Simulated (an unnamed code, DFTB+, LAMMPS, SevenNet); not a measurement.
How well does each level of theory give the elastic constant C12 of α-quartz (SiO2)?

Reference value: 6.99 GPa (measured, 298 K, no zero-point or thermal correction, C14's sign depends on the axes; as tabulated in Xie et al. (2023), arXiv:2212.00284).

| level (code) | value (GPa) | cell (Å³/atom) | difference (%) |
|---|---|---|---|
| ionic model catlow1992 (shell model, LAMMPS) | 18.4 | 12.02 | +163 |
| ionic model pedone2006 (rigid ions, LAMMPS) | 8.78 | 12.68 | +26 |
| Vashishta SiO.1990.vashishta (LAMMPS) | 44.9 | 11.91 | +542 |
| DFTB Si–O set cp2k-nonscc-sid (DFTB+) | 1.01 | 12.29 | -86 |
| SevenNet-l3i5 | -1.77 | 13.42 | -125 |
| PBEsol (unnamed code) | 4.14 | 12.84 | -41 |

The reference is not for a static lattice or low temperature, so close values are not ranked against it. Off by more than 25 %, or 35 % on the side where a correction would as a rule narrow the miss (bounds picked here): Vashishta SiO.1990.vashishta (+542 %), ionic model catlow1992 (+163 %), SevenNet-l3i5 (-125 %), DFTB Si–O set cp2k-nonscc-sid (-86 %), PBEsol (-41 %).

The measured value isn't corrected to a static lattice, so vibrations enter the comparison.  DFTB Si–O set cp2k-nonscc-sid: this tight-binding set is not self-consistent in the charges. Each level is taken at its own relaxed cell. The unnamed code's density-functional and Hartree–Fock values are scalar-relativistic unless marked +SOC, with PAW data made under PBE.

Empirical potentials (Vashishta SiO.1990.vashishta, ionic model catlow1992, ionic model pedone2006) are fitted to chosen data: where that held the value shown, agreement is built in, and what lay outside the fit can be far off. Machine-learned potentials (SevenNet-l3i5) are trained on DFT data: a solid inside that data is no test of them.

Differences are worked out from the printed values.

The unnamed code is a program for electronic structure.
